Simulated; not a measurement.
# Computed properties of CoPt

CoPt:
```
CoPt
1.0
    2.65828     0.00000     0.00000
    0.00000     2.65828     0.00000
    0.00000     0.00000     3.66296
Co Pt
1 1
Direct
  0.00000   0.00000   0.00000
  0.50000   0.50000   0.50000
```
The run is spin-polarised; directions of the spins, atom by atom: ↑ ↑.

Space group P4/mmm (No. 123), L1₀ or tetragonal B2; conventional cell a = 2.6583 Å, b = 2.6583 Å, c = 3.6630 Å, α = 90.00°, β = 90.00°, γ = 90.00°.

Method: DFT-PBEsol with PAW potentials. Geometry: relaxed at this level of theory. Other levels are named where they apply.

Cell and energy:

- Volume per atom: 12.94 Å³
- Density: 16.30 g/cm³
- Formation energy from the elements (no fitted shifts): -74 meV/atom

Electronic structure:

- Electronic character = metallic (no gap)
- Density of states at the Fermi level = 0.95 states/eV per atom (mean over ±0.08 eV)

Magnetism:

- Magnetic order = ferromagnetic
- Net moment = 1.10 μB per atom

Mechanics:

Bulk modulus (Birch–Murnaghan fit): 251 GPa
Pressure derivative B′: 5.1

Measured values beside these (the calculation is for a static lattice, so differences also hold thermal and zero-point effects unless the basis says static lattice):

| quantity | measured | PBEsol | basis and source |
|---|---|---|---|
| c (Å) | 3.707 | 3.663 | temperature not stated; as given in S Karoui, H Amara, B Legrand et al., Journal of Physics Condensed Matter (2013), arXiv:1204.5845 |

Symmetry was held in the PBEsol relaxation. Spin order of the final state: ferromagnetic, chosen from 5 collinear starts compared on coarse meshes (ties went to the first, and starts can fall back to one state), not a proven ground state. Textbook magnetic order: ferromagnetic. Axis ratios of metals converge slowly with the k-mesh, so a and c are less sure than the volume. The references are the lowest solids computed at this level, not always the standard phases. Scalar-relativistic: spin–orbit coupling is off unless named, which matters more the heavier the elements.

Potentials: the earlier of the program's two PAW sets. The files were generated under PBE; for other functionals the program regenerates the frozen cores, and for LDA and PBEsol the local potential too.
